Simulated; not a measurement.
ZrSi2 in space group Cmcm (No. 63; Zr on 4c, Si on 4c, Si on 4c), the unnamed program at the r²SCAN level (PAW), all energies at zero smearing, with the estimated change up to a 700 eV cutoff added, with one set of potentials and settings (totals compare only within such a set). Cell of 6 atoms (2 Zr, 4 Si): -10950.345 eV.

```
element                reference phase  E (eV/atom)
-------  -----------------------------  -----------
Zr       P6_3/mmc, 2 atoms in the cell   -4195.0547
Si          Fd-3m, 2 atoms in the cell    -639.0665
```

Formation energy per atom, worked out: (-10950.345 − 2×(-4195.0547) − 4×(-639.0665))/6 = -0.662 eV/atom (-64 kJ per mol of atoms), at 0 K, without zero-point energy or fitted corrections.

Measured, for comparison: ΔH_f (eV/atom) -0.62 [room temperature; 298 K; as given in Amanda Wang, Ryan Kingsbury, Matthew McDermott et al., Scientific Reports (2021), doi:10.1038/s41598-021-94550-5] against -0.66. The calculation is for a static lattice.

The cell was relaxed with r²SCAN under the symmetry of its start. The run is not spin-polarised. The references are the lowest solids computed at this level, not always the standard phases.

Potentials: the earlier of the program's two PAW sets. The files were generated under PBE; for other functionals the program regenerates the frozen cores, and for LDA and PBEsol the local potential too.
